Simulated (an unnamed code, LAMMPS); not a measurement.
# Ladder of methods for the bulk modulus B0 of graphite

Reference value: 33.8 ± 0.3 GPa (measured, room temperature, not corrected to a static lattice, our sources range from 33.8 to 35.8; as tabulated in Ouyang et al. (2019), arXiv:1912.06187).

What do LCBOP C.lcbop, LDA, PBE, PBEsol, RPBE, PBE-D3(BJ), PBE-D4, PBEsol-D3(BJ), rVV10, r²SCAN, r²SCAN-D4, r²SCAN+rVV10 give, and how far is each from the reference?


```csv
level (code),value (GPa),cell (Å³/atom),difference (%)
LCBOP C.lcbop (LAMMPS),28.4,8.76,-16.0
LDA (unnamed code),28.1,8.61,-16.9
PBE (unnamed code),1.52,11.48,-96
PBEsol (unnamed code),7.71,9.53,-77
RPBE (unnamed code),1.63,12.95,-95
PBE-D3(BJ) (unnamed code),31.4,8.87,-7.1
PBE-D4 (unnamed code),34.8,8.73,+3.0
PBEsol-D3(BJ) (unnamed code),34.1,8.61,+0.9
rVV10 (unnamed code),38.8,8.91,+14.8
r²SCAN (unnamed code),20.5,9.22,-39
r²SCAN-D4 (unnamed code),34.6,8.80,+2.4
r²SCAN+rVV10 (unnamed code),38.2,8.72,+13.0
```

The reference is not for a static lattice or low temperature, so close values are not ranked against it. Off by more than 20 %, or 28 % on the side where a correction would as a rule narrow the miss (bounds picked here): PBE (-96 %), RPBE (-95 %), PBEsol (-77 %), r²SCAN (-39 %).

The reference isn't brought to a static lattice, while the calculations are for one, so the differences are not the levels' errors alone. A static lattice is as a rule stiffer than a warm one, by over a tenth in soft solids.  LDA: LDA has no dispersion term either, though it tends to give short spacings of layers, chains or molecules. PBE, PBEsol, RPBE: for a layered or molecular solid the relaxed cell lies over 5 % above the published volume, where the minimum can be shallow. PBE, PBEsol, RPBE, r²SCAN: the cell comes from a level without a dispersion term, which matters for the spacing of layers, chains or molecules. Each level is taken at its own relaxed cell. Cutoffs differ between the levels. The unnamed code's density-functional and Hartree–Fock values are scalar-relativistic unless marked +SOC, with PAW data made under PBE.

Empirical potentials (LCBOP C.lcbop) are fitted to chosen data: where that held the value shown, agreement is built in, and what lay outside the fit can be far off.

Differences are worked out from the printed values.

The unnamed code is an electronic-structure program.
